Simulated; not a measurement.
# SiHO (quartet): PBE, BLYP, r2SCAN, B97M-V, PBE0, B3LYP over vertical spin and charge gaps, def2-QZVPP

How well do these functionals follow the top wave-function level for SiHO (quartet) over vertical spin and charge gaps?

Method: def2-QZVPP, all electrons in the functionals; program: unnamed code, Gaussian basis.

To be run: PBE, BLYP, r2SCAN, B97M-V, PBE0, B3LYP, at charge 0, quartet; charge 0, doublet; charge 0, sextet; charge 1, triplet; charge 1, quintet.

### Step 1. The system

The geometry is a PBE0/def2-TZVP stationary point (not a proven minimum).

3 atoms, charge 0, spin multiplicity 4.

Atoms are counted from 1 here; the program's logs count them from 0.

Bond lengths: Si1–O2 1.728 Å, Si1–H3 1.496 Å. Angles: O2–Si1–H3 115.5°.

No dispersion term is added; B97M-V holds VV10 nonlocal correlation. B3LYP takes the VWN-RPA correlation.

The geometry shown and the zero of energy belong to the point charge 0, quartet. The yardstick, UCCSD(T), and other wave-function levels (R restricted, U unrestricted, valence and pair active spaces) come from earlier runs.

### Step 2. PBE, charge 0, quartet

Input file in.yaml:

```yaml
crystal:
  periodic: [false, false, false]
  atoms:
    - {symbol: Si, position_ang: [0.000000, -0.094440, 0.592147]}
    - {symbol: O, position_ang: [0.000000, 0.091474, -1.126196]}
    - {symbol: H, position_ang: [0.000000, 1.179495, 1.376770]}
basis:
  gaussian: {orbitals: "def2-QZVPP.json"}
magnetization: {spin_polarized: true, initial_magnetization: 3}
hamiltonian: {xc: {name: PBE}}
output: {orbitals: {seedname: orbitals}}
```

Run with:

```
> dft run in.yaml --threads 1 --pin off --events-out ev --progress --plain --max-ram 2393MiB
```

Output, shortened:

```text
Functional definition: PBE
  name "PBE"
  cite "Perdew, Burke & Ernzerhof, Phys. Rev. Lett. 77, 3865 (1996) doi:10.1103/PhysRevLett.77.3865"
  parent pbe
[...]
597 factors; their error is unknown
[...]
mean field -9931.34439819 eV, -364.9701749266 hartree, gradient 4.6e-6 eV, S^2 3.754490; 5 other end points of the search recorded, 0 dependent functions left out
reference -9931.34443877 eV, -364.9701764176 hartree; 13, 10 occupied and 144, 147 virtual orbitals, 597 factors
Total energy: -9931.34443877 eV, -364.9701764176 hartree
```

Run time: 20 s. Hardware: 1 thread of Arm Neoverse V1, shared host; peak memory 0.25 GiB.

From the report: ⟨S²⟩ of the determinant 3.754 (pure quartet: 3.75).

### Step 3. PBE, charge 0, doublet

in.yaml: that of step 2 with these lines changed.

```diff
@@ -8,3 +8,3 @@
   gaussian: {orbitals: "def2-QZVPP.json"}
-magnetization: {spin_polarized: true, initial_magnetization: 3}
+magnetization: {spin_polarized: true, initial_magnetization: 1}
 hamiltonian: {xc: {name: PBE}}
```

Launched as before.

Output, shortened:

```text
Functional definition: PBE
  name "PBE"
  cite "Perdew, Burke & Ernzerhof, Phys. Rev. Lett. 77, 3865 (1996) doi:10.1103/PhysRevLett.77.3865"
  parent pbe
[...]
597 factors; their error is unknown
[...]
mean field -9934.42732750 eV, -365.0834704890 hartree, gradient 1.0e-5 eV, S^2 0.755063; 0 other end points of the search recorded, 0 dependent functions left out
reference -9934.42736376 eV, -365.0834718215 hartree; 12, 11 occupied and 145, 146 virtual orbitals, 597 factors
Total energy: -9934.42736376 eV, -365.0834718215 hartree
```

Run time: 2.9 s. Hardware: 1 thread of Arm Neoverse V1, shared host.

From the report: ⟨S²⟩ of the determinant 0.755 (pure doublet: 0.75).

From charge 0, quartet: -3.083 eV.

### Step 4. PBE, charge 0, sextet

in.yaml: that of step 3 with these lines changed.

```diff
@@ -8,3 +8,3 @@
   gaussian: {orbitals: "def2-QZVPP.json"}
-magnetization: {spin_polarized: true, initial_magnetization: 1}
+magnetization: {spin_polarized: true, initial_magnetization: 5}
 hamiltonian: {xc: {name: PBE}}
```

The command is unchanged.

Output, shortened:

```text
Functional definition: PBE
  name "PBE"
  cite "Perdew, Burke & Ernzerhof, Phys. Rev. Lett. 77, 3865 (1996) doi:10.1103/PhysRevLett.77.3865"
  parent pbe
[...]
597 factors; their error is unknown
[...]
mean field -9924.17234344 eV, -364.7066067757 hartree, gradient 2.2e-6 eV, S^2 8.753715; 7 other end points of the search recorded, 0 dependent functions left out
reference -9924.17238420 eV, -364.7066082739 hartree; 14, 9 occupied and 143, 148 virtual orbitals, 597 factors
Total energy: -9924.17238420 eV, -364.7066082739 hartree
```

Wall time 13 s (1 thread of Arm Neoverse V1, shared host); peak memory 0.28 GiB.

From the report: ⟨S²⟩ of the determinant 8.754 (pure sextet: 8.75).

From charge 0, quartet: +7.172 eV.

### Step 5. PBE, charge 1, triplet

in.yaml: that of step 4 with these lines changed.

```diff
@@ -8,3 +8,4 @@
   gaussian: {orbitals: "def2-QZVPP.json"}
-magnetization: {spin_polarized: true, initial_magnetization: 5}
+total_charge: 1
+magnetization: {spin_polarized: true, initial_magnetization: 2}
 hamiltonian: {xc: {name: PBE}}
```

The command is unchanged.

Output, shortened:

```text
Functional definition: PBE
  name "PBE"
  cite "Perdew, Burke & Ernzerhof, Phys. Rev. Lett. 77, 3865 (1996) doi:10.1103/PhysRevLett.77.3865"
  parent pbe
[...]
597 factors; their error is unknown
[...]
mean field -9923.61653851 eV, -364.6861813212 hartree, gradient 5.1e-6 eV, S^2 2.005090; 4 other end points of the search recorded, 0 dependent functions left out
reference -9923.61657366 eV, -364.6861826129 hartree; 12, 10 occupied and 145, 147 virtual orbitals, 597 factors
Total energy: -9923.61657366 eV, -364.6861826129 hartree
```

Run time: 8 s. Hardware: 1 thread of Arm Neoverse V1, shared host.

From the report: ⟨S²⟩ of the determinant 2.005 (pure triplet: 2.00).

From charge 0, quartet: +7.728 eV.

### Step 6. PBE, charge 1, quintet

in.yaml: that of step 5 with these lines changed.

```diff
@@ -9,3 +9,3 @@
 total_charge: 1
-magnetization: {spin_polarized: true, initial_magnetization: 2}
+magnetization: {spin_polarized: true, initial_magnetization: 4}
 hamiltonian: {xc: {name: PBE}}
```

Launched as before.

Output, shortened:

```text
Functional definition: PBE
  name "PBE"
  cite "Perdew, Burke & Ernzerhof, Phys. Rev. Lett. 77, 3865 (1996) doi:10.1103/PhysRevLett.77.3865"
  parent pbe
[...]
597 factors; their error is unknown
[...]
mean field -9918.78482272 eV, -364.5086190413 hartree, gradient 3.3e-5 eV, S^2 6.005486; 7 other end points of the search recorded, 0 dependent functions left out
reference -9918.78486628 eV, -364.5086206421 hartree; 13, 9 occupied and 144, 148 virtual orbitals, 597 factors
Total energy: -9918.78486628 eV, -364.5086206421 hartree
```

Wall time 12 s (1 thread of Arm Neoverse V1, shared host); peak memory 0.25 GiB.

From the report: ⟨S²⟩ of the determinant 6.005 (pure quintet: 6.00).

From charge 0, quartet: +12.560 eV.

### Step 7. BLYP, charge 0, quartet

in.yaml: that of step 6 with these lines changed.

```diff
@@ -8,5 +8,3 @@
   gaussian: {orbitals: "def2-QZVPP.json"}
-total_charge: 1
-magnetization: {spin_polarized: true, initial_magnetization: 4}
-hamiltonian: {xc: {name: PBE}}
-output: {orbitals: {seedname: orbitals}}
+magnetization: {spin_polarized: true, initial_magnetization: 3}
+hamiltonian: {xc: {name: BLYP}}
```

The command is unchanged.

Output, shortened:

```text
Functional definition: BLYP
  name "BLYP"
  cite "Becke, Phys. Rev. A 38, 3098 (1988) doi:10.1103/PhysRevA.38.3098"
  cite "Lee, Yang & Parr, Phys. Rev. B 37, 785 (1988) doi:10.1103/PhysRevB.37.785"
[...]
597 factors; their error is unknown
[...]
mean field -9937.40016993 eV, -365.1927204331 hartree, gradient 4.7e-6 eV, S^2 3.754518; 5 other end points of the search recorded, 0 dependent functions left out
reference -9937.40044490 eV, -365.1927305380 hartree; 13, 10 occupied and 144, 147 virtual orbitals, 597 factors
Total energy: -9937.40044490 eV, -365.1927305380 hartree
```

Run time: 20 s. Hardware: 1 thread of Arm Neoverse V1, shared host; peak memory 0.25 GiB.

From the report: ⟨S²⟩ of the determinant 3.755 (pure quartet: 3.75).

### Step 8. BLYP, charge 0, doublet

in.yaml: that of step 7 with these lines changed.

```diff
@@ -8,3 +8,3 @@
   gaussian: {orbitals: "def2-QZVPP.json"}
-magnetization: {spin_polarized: true, initial_magnetization: 3}
+magnetization: {spin_polarized: true, initial_magnetization: 1}
 hamiltonian: {xc: {name: BLYP}}
```

The command is unchanged.

Output, shortened:

```text
Functional definition: BLYP
  name "BLYP"
  cite "Becke, Phys. Rev. A 38, 3098 (1988) doi:10.1103/PhysRevA.38.3098"
  cite "Lee, Yang & Parr, Phys. Rev. B 37, 785 (1988) doi:10.1103/PhysRevB.37.785"
[...]
597 factors; their error is unknown
[...]
mean field -9940.64897897 eV, -365.3121119631 hartree, gradient 6.6e-5 eV, S^2 0.754916; 1 other end points of the search recorded, 0 dependent functions left out
reference -9940.64924986 eV, -365.3121219182 hartree; 12, 11 occupied and 145, 146 virtual orbitals, 597 factors
Total energy: -9940.64924986 eV, -365.3121219182 hartree
```

It took 4.5 s on 1 thread of Arm Neoverse V1, shared host.

From the report: ⟨S²⟩ of the determinant 0.755 (pure doublet: 0.75).

From charge 0, quartet: -3.249 eV.

### Step 9. BLYP, charge 0, sextet

in.yaml: that of step 8 with these lines changed.

```diff
@@ -8,3 +8,3 @@
   gaussian: {orbitals: "def2-QZVPP.json"}
-magnetization: {spin_polarized: true, initial_magnetization: 1}
+magnetization: {spin_polarized: true, initial_magnetization: 5}
 hamiltonian: {xc: {name: BLYP}}
```

Launched as before.

Output, shortened:

```text
Functional definition: BLYP
  name "BLYP"
  cite "Becke, Phys. Rev. A 38, 3098 (1988) doi:10.1103/PhysRevA.38.3098"
  cite "Lee, Yang & Parr, Phys. Rev. B 37, 785 (1988) doi:10.1103/PhysRevB.37.785"
[...]
597 factors; their error is unknown
[...]
mean field -9929.99250474 eV, -364.9204937585 hartree, gradient 9.9e-6 eV, S^2 8.754636; 10 other end points of the search recorded, 0 dependent functions left out
reference -9929.99276764 eV, -364.9205034198 hartree; 14, 9 occupied and 143, 148 virtual orbitals, 597 factors
Total energy: -9929.99276764 eV, -364.9205034198 hartree
```

It took 17 s on 1 thread of Arm Neoverse V1, shared host; peak memory 0.28 GiB.

From the report: ⟨S²⟩ of the determinant 8.755 (pure sextet: 8.75).

From charge 0, quartet: +7.408 eV.

### Step 10. BLYP, charge 1, triplet

in.yaml: that of step 9 with these lines changed.

```diff
@@ -8,3 +8,4 @@
   gaussian: {orbitals: "def2-QZVPP.json"}
-magnetization: {spin_polarized: true, initial_magnetization: 5}
+total_charge: 1
+magnetization: {spin_polarized: true, initial_magnetization: 2}
 hamiltonian: {xc: {name: BLYP}}
```

Same command.

Output, shortened:

```text
Functional definition: BLYP
  name "BLYP"
  cite "Becke, Phys. Rev. A 38, 3098 (1988) doi:10.1103/PhysRevA.38.3098"
  cite "Lee, Yang & Parr, Phys. Rev. B 37, 785 (1988) doi:10.1103/PhysRevB.37.785"
[...]
597 factors; their error is unknown
[...]
mean field -9929.91437385 eV, -364.9176225012 hartree, gradient 2.4e-6 eV, S^2 2.005600; 5 other end points of the search recorded, 0 dependent functions left out
reference -9929.91462806 eV, -364.9176318433 hartree; 12, 10 occupied and 145, 147 virtual orbitals, 597 factors
Total energy: -9929.91462806 eV, -364.9176318433 hartree
```

Run time: 10 s. Hardware: 1 thread of Arm Neoverse V1, shared host.

From the report: ⟨S²⟩ of the determinant 2.006 (pure triplet: 2.00).

From charge 0, quartet: +7.486 eV.

### Step 11. BLYP, charge 1, quintet

in.yaml: that of step 10 with these lines changed.

```diff
@@ -9,3 +9,3 @@
 total_charge: 1
-magnetization: {spin_polarized: true, initial_magnetization: 2}
+magnetization: {spin_polarized: true, initial_magnetization: 4}
 hamiltonian: {xc: {name: BLYP}}
```

Launched as before.

Output, shortened:

```text
Functional definition: BLYP
  name "BLYP"
  cite "Becke, Phys. Rev. A 38, 3098 (1988) doi:10.1103/PhysRevA.38.3098"
  cite "Lee, Yang & Parr, Phys. Rev. B 37, 785 (1988) doi:10.1103/PhysRevB.37.785"
[...]
597 factors; their error is unknown
[...]
mean field -9924.89842776 eV, -364.7332898823 hartree, gradient 6.3e-6 eV, S^2 6.006271; 7 other end points of the search recorded, 0 dependent functions left out
reference -9924.89869431 eV, -364.7332996780 hartree; 13, 9 occupied and 144, 148 virtual orbitals, 597 factors
Total energy: -9924.89869431 eV, -364.7332996780 hartree
```

Wall time 12 s (1 thread of Arm Neoverse V1, shared host); peak memory 0.25 GiB.

From the report: ⟨S²⟩ of the determinant 6.006 (pure quintet: 6.00).

From charge 0, quartet: +12.502 eV.

### Step 12. r2SCAN, charge 0, quartet

in.yaml: that of step 11 with these lines changed.

```diff
@@ -8,4 +8,3 @@
   gaussian: {orbitals: "def2-QZVPP.json"}
-total_charge: 1
-magnetization: {spin_polarized: true, initial_magnetization: 4}
-hamiltonian: {xc: {name: BLYP}}
+magnetization: {spin_polarized: true, initial_magnetization: 3}
+hamiltonian: {xc: {name: r2SCAN}}
```

Same command.

Output, shortened:

```text
Functional definition: r2SCAN
  name "r2SCAN"
  cite "Furness, Kaplan, Ning, Perdew & Sun, J. Phys. Chem. Lett. 11, 8208 (2020) doi:10.1021/acs.jpclett.0c02405"
  cite "Furness, Kaplan, Ning, Perdew & Sun, J. Phys. Chem. Lett. 11, 9248 (2020) doi:10.1021/acs.jpclett.0c03077"
  parent r2scan
[...]
597 factors; their error is unknown
[...]
mean field -9935.97757436 eV, -365.1404410102 hartree, gradient 5.9e-6 eV, S^2 3.759719; 3 other end points of the search recorded, 0 dependent functions left out
reference -9935.97759055 eV, -365.1404416051 hartree; 13, 10 occupied and 144, 147 virtual orbitals, 597 factors
Total energy: -9935.97759055 eV, -365.1404416051 hartree
```

Wall time 43 s (1 thread of Arm Neoverse V1, shared host); peak memory 0.29 GiB.

From the report: ⟨S²⟩ of the determinant 3.760 (pure quartet: 3.75).

### Step 13. r2SCAN, charge 0, doublet

in.yaml: that of step 12 with these lines changed.

```diff
@@ -8,3 +8,3 @@
   gaussian: {orbitals: "def2-QZVPP.json"}
-magnetization: {spin_polarized: true, initial_magnetization: 3}
+magnetization: {spin_polarized: true, initial_magnetization: 1}
 hamiltonian: {xc: {name: r2SCAN}}
```

The command is unchanged.

Output, shortened:

```text
Functional definition: r2SCAN
  name "r2SCAN"
  cite "Furness, Kaplan, Ning, Perdew & Sun, J. Phys. Chem. Lett. 11, 8208 (2020) doi:10.1021/acs.jpclett.0c02405"
  cite "Furness, Kaplan, Ning, Perdew & Sun, J. Phys. Chem. Lett. 11, 9248 (2020) doi:10.1021/acs.jpclett.0c03077"
  parent r2scan
[...]
597 factors; their error is unknown
[...]
mean field -9938.60298409 eV, -365.2369230381 hartree, gradient 3.0e-5 eV, S^2 0.763733; 0 other end points of the search recorded, 0 dependent functions left out
reference -9938.60299873 eV, -365.2369235762 hartree; 12, 11 occupied and 145, 146 virtual orbitals, 597 factors
Total energy: -9938.60299873 eV, -365.2369235762 hartree
```

It took 7 s on 1 thread of Arm Neoverse V1, shared host.

From the report: ⟨S²⟩ of the determinant 0.764 (pure doublet: 0.75).

From charge 0, quartet: -2.625 eV.

### Step 14. r2SCAN, charge 0, sextet

in.yaml: that of step 13 with these lines changed.

```diff
@@ -8,3 +8,3 @@
   gaussian: {orbitals: "def2-QZVPP.json"}
-magnetization: {spin_polarized: true, initial_magnetization: 1}
+magnetization: {spin_polarized: true, initial_magnetization: 5}
 hamiltonian: {xc: {name: r2SCAN}}
```

The command is unchanged.

Output, shortened:

```text
Functional definition: r2SCAN
  name "r2SCAN"
  cite "Furness, Kaplan, Ning, Perdew & Sun, J. Phys. Chem. Lett. 11, 8208 (2020) doi:10.1021/acs.jpclett.0c02405"
  cite "Furness, Kaplan, Ning, Perdew & Sun, J. Phys. Chem. Lett. 11, 9248 (2020) doi:10.1021/acs.jpclett.0c03077"
  parent r2scan
[...]
597 factors; their error is unknown
[...]
mean field -9928.75034415 eV, -364.8748451989 hartree, gradient 2.2e-5 eV, S^2 8.757665; 4 other end points of the search recorded, 0 dependent functions left out
reference -9928.75036016 eV, -364.8748457870 hartree; 14, 9 occupied and 143, 148 virtual orbitals, 597 factors
Total energy: -9928.75036016 eV, -364.8748457870 hartree
```

It took 14 s on 1 thread of Arm Neoverse V1, shared host.

From the report: ⟨S²⟩ of the determinant 8.758 (pure sextet: 8.75).

From charge 0, quartet: +7.227 eV.

### Step 15. r2SCAN, charge 1, triplet

in.yaml: that of step 14 with these lines changed.

```diff
@@ -8,3 +8,4 @@
   gaussian: {orbitals: "def2-QZVPP.json"}
-magnetization: {spin_polarized: true, initial_magnetization: 5}
+total_charge: 1
+magnetization: {spin_polarized: true, initial_magnetization: 2}
 hamiltonian: {xc: {name: r2SCAN}}
```

The command is unchanged.

Output, shortened:

```text
Functional definition: r2SCAN
  name "r2SCAN"
  cite "Furness, Kaplan, Ning, Perdew & Sun, J. Phys. Chem. Lett. 11, 8208 (2020) doi:10.1021/acs.jpclett.0c02405"
  cite "Furness, Kaplan, Ning, Perdew & Sun, J. Phys. Chem. Lett. 11, 9248 (2020) doi:10.1021/acs.jpclett.0c03077"
  parent r2scan
[...]
597 factors; their error is unknown
[...]
mean field -9928.08238998 eV, -364.8502983358 hartree, gradient 1.2e-5 eV, S^2 2.011182; 1 other end points of the search recorded, 0 dependent functions left out
reference -9928.08240208 eV, -364.8502987806 hartree; 12, 10 occupied and 145, 147 virtual orbitals, 597 factors
Total energy: -9928.08240208 eV, -364.8502987806 hartree
```

Run time: 13 s. Hardware: 1 thread of Arm Neoverse V1, shared host; peak memory 0.27 GiB.

From the report: ⟨S²⟩ of the determinant 2.011 (pure triplet: 2.00).

From charge 0, quartet: +7.895 eV.

### Step 16. r2SCAN, charge 1, quintet

in.yaml: that of step 15 with these lines changed.

```diff
@@ -9,3 +9,3 @@
 total_charge: 1
-magnetization: {spin_polarized: true, initial_magnetization: 2}
+magnetization: {spin_polarized: true, initial_magnetization: 4}
 hamiltonian: {xc: {name: r2SCAN}}
```

Launched as before.

Output, shortened:

```text
Functional definition: r2SCAN
  name "r2SCAN"
  cite "Furness, Kaplan, Ning, Perdew & Sun, J. Phys. Chem. Lett. 11, 8208 (2020) doi:10.1021/acs.jpclett.0c02405"
  cite "Furness, Kaplan, Ning, Perdew & Sun, J. Phys. Chem. Lett. 11, 9248 (2020) doi:10.1021/acs.jpclett.0c03077"
  parent r2scan
[...]
597 factors; their error is unknown
[...]
mean field -9923.44053427 eV, -364.6797132849 hartree, gradient 3.3e-5 eV, S^2 6.011265; 4 other end points of the search recorded, 0 dependent functions left out
reference -9923.44055031 eV, -364.6797138744 hartree; 13, 9 occupied and 144, 148 virtual orbitals, 597 factors
Total energy: -9923.44055031 eV, -364.6797138744 hartree
```

Run time: 15 s. Hardware: 1 thread of Arm Neoverse V1, shared host.

From the report: ⟨S²⟩ of the determinant 6.011 (pure quintet: 6.00).

From charge 0, quartet: +12.537 eV.

### Step 17. B97M-V, charge 0, quartet

in.yaml: that of step 16 with these lines changed.

```diff
@@ -8,4 +8,3 @@
   gaussian: {orbitals: "def2-QZVPP.json"}
-total_charge: 1
-magnetization: {spin_polarized: true, initial_magnetization: 4}
-hamiltonian: {xc: {name: r2SCAN}}
+magnetization: {spin_polarized: true, initial_magnetization: 3}
+hamiltonian: {xc: {name: B97M-V}}
```

The command is unchanged.

Output, shortened:

```text
Functional definition: B97M-V
  name "B97M-V"
  cite "Mardirossian & Head-Gordon, J. Chem. Phys. 142, 074111 (2015) doi:10.1063/1.4907719"
  cite "Becke, J. Chem. Phys. 107, 8554 (1997) doi:10.1063/1.475007"
  cite "Vydrov & Van Voorhis, J. Chem. Phys. 133, 244103 (2010) doi:10.1063/1.3521275"
  # Of w^i u^j: cxij and so on, Table III.
[...]
  gx(w, u) = cx00 + cx01*u + cx02*u^2 + (cx10 + cx11*u)*w
[...]
  gos(w, u) = cos00 + cos01*u + cos03*u^3 + cos10*w + cos32*w^3*u^2
[...]
      + integral(e_c_pw_mod_opposite_spin*gos(b97_w_opposite, b97_u_opposite)) + vv10(b, c)
597 factors; their error is unknown
[...]
mean field -9934.78313089 eV, -365.0965460224 hartree, gradient 4.6e-6 eV, S^2 3.756856; 2 other end points of the search recorded, 0 dependent functions left out
reference -9934.78318882 eV, -365.0965481514 hartree; 13, 10 occupied and 144, 147 virtual orbitals, 597 factors
Total energy: -9934.78318882 eV, -365.0965481514 hartree
```

Wall time 71 s (1 thread of Arm Neoverse V1, shared host); peak memory 0.34 GiB.

From the report: ⟨S²⟩ of the determinant 3.757 (pure quartet: 3.75).

### Step 18. B97M-V, charge 0, doublet

in.yaml: that of step 17 with these lines changed.

```diff
@@ -8,3 +8,3 @@
   gaussian: {orbitals: "def2-QZVPP.json"}
-magnetization: {spin_polarized: true, initial_magnetization: 3}
+magnetization: {spin_polarized: true, initial_magnetization: 1}
 hamiltonian: {xc: {name: B97M-V}}
```

The command is unchanged.

Output, shortened:

```text
Functional definition: B97M-V
  name "B97M-V"
  cite "Mardirossian & Head-Gordon, J. Chem. Phys. 142, 074111 (2015) doi:10.1063/1.4907719"
  cite "Becke, J. Chem. Phys. 107, 8554 (1997) doi:10.1063/1.475007"
  cite "Vydrov & Van Voorhis, J. Chem. Phys. 133, 244103 (2010) doi:10.1063/1.3521275"
  # Of w^i u^j: cxij and so on, Table III.
[...]
  gx(w, u) = cx00 + cx01*u + cx02*u^2 + (cx10 + cx11*u)*w
[...]
  gos(w, u) = cos00 + cos01*u + cos03*u^3 + cos10*w + cos32*w^3*u^2
[...]
      + integral(e_c_pw_mod_opposite_spin*gos(b97_w_opposite, b97_u_opposite)) + vv10(b, c)
597 factors; their error is unknown
[...]
mean field -9937.52565761 eV, -365.1973320204 hartree, gradient 8.2e-5 eV, S^2 0.759815; 2 other end points of the search recorded, 0 dependent functions left out
reference -9937.52571034 eV, -365.1973339580 hartree; 12, 11 occupied and 145, 146 virtual orbitals, 597 factors
Total energy: -9937.52571034 eV, -365.1973339580 hartree
```

It took 12 s on 1 thread of Arm Neoverse V1, shared host; peak memory 0.28 GiB.

From the report: ⟨S²⟩ of the determinant 0.760 (pure doublet: 0.75).

From charge 0, quartet: -2.743 eV.

### Step 19. B97M-V, charge 0, sextet

in.yaml: that of step 18 with these lines changed.

```diff
@@ -8,3 +8,3 @@
   gaussian: {orbitals: "def2-QZVPP.json"}
-magnetization: {spin_polarized: true, initial_magnetization: 1}
+magnetization: {spin_polarized: true, initial_magnetization: 5}
 hamiltonian: {xc: {name: B97M-V}}
```

The command is unchanged.

Output, shortened:

```text
Functional definition: B97M-V
  name "B97M-V"
  cite "Mardirossian & Head-Gordon, J. Chem. Phys. 142, 074111 (2015) doi:10.1063/1.4907719"
  cite "Becke, J. Chem. Phys. 107, 8554 (1997) doi:10.1063/1.475007"
  cite "Vydrov & Van Voorhis, J. Chem. Phys. 133, 244103 (2010) doi:10.1063/1.3521275"
  # Of w^i u^j: cxij and so on, Table III.
[...]
  gx(w, u) = cx00 + cx01*u + cx02*u^2 + (cx10 + cx11*u)*w
[...]
  gos(w, u) = cos00 + cos01*u + cos03*u^3 + cos10*w + cos32*w^3*u^2
[...]
      + integral(e_c_pw_mod_opposite_spin*gos(b97_w_opposite, b97_u_opposite)) + vv10(b, c)
597 factors; their error is unknown
[...]
mean field -9927.49509899 eV, -364.8287157900 hartree, gradient 3.3e-5 eV, S^2 8.756814; 7 other end points of the search recorded, 0 dependent functions left out
reference -9927.49515595 eV, -364.8287178833 hartree; 14, 9 occupied and 143, 148 virtual orbitals, 597 factors
Total energy: -9927.49515595 eV, -364.8287178833 hartree
```

It took 54 s on 1 thread of Arm Neoverse V1, shared host; peak memory 0.36 GiB.

From the report: ⟨S²⟩ of the determinant 8.757 (pure sextet: 8.75).

From charge 0, quartet: +7.288 eV.

(Part 1 of 2 ends here.)
